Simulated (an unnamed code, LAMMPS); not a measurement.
How well does each level of theory give the bulk modulus B0 of rock-salt MgO?

Reference value: 170 GPa (measured, 0 K value with the zero-point phonon effect removed; as tabulated in Mejia-Rodriguez and Trickey (2018), arXiv:1807.09216).

| level (code) | value (GPa) | cell (Å³/atom) |
|---|---|---|
| ionic model lewis1985c (shell model, LAMMPS) | 241 | 9.25 |
| PBE (unnamed code) | … | 9.62 |
| r²SCAN (unnamed code) | 167 | 9.29 |
| PBE0 (unnamed code) | 167 | 9.28 |
| Hartree–Fock (unnamed code) | 182 | 9.15 |

**Question.** Fill in the missing entries.

**Answer.** 
- PBE (unnamed code), value (GPa): 149

Errors against the reference: ionic model lewis1985c +42 %, PBE -12.4 %, r²SCAN -1.8 %, PBE0 -1.8 %, Hartree–Fock +7.1 %.

The nearest are r²SCAN and PBE0 (both -1.8 %), which can't be told apart here. Of all five levels, ionic model lewis1985c (+42 %) misses by most. Within 15 %: PBE, r²SCAN, PBE0, Hartree–Fock.

Each level is taken at its own relaxed cell. Cutoffs and k meshes differ between the levels. The unnamed code's density-functional and Hartree–Fock values are scalar-relativistic unless marked +SOC, with PAW data made under PBE.

Empirical potentials (ionic model lewis1985c) are fitted to chosen data: where that held the value shown, agreement is built in, and what lay outside the fit can be far off.

Differences are worked out from the printed values.
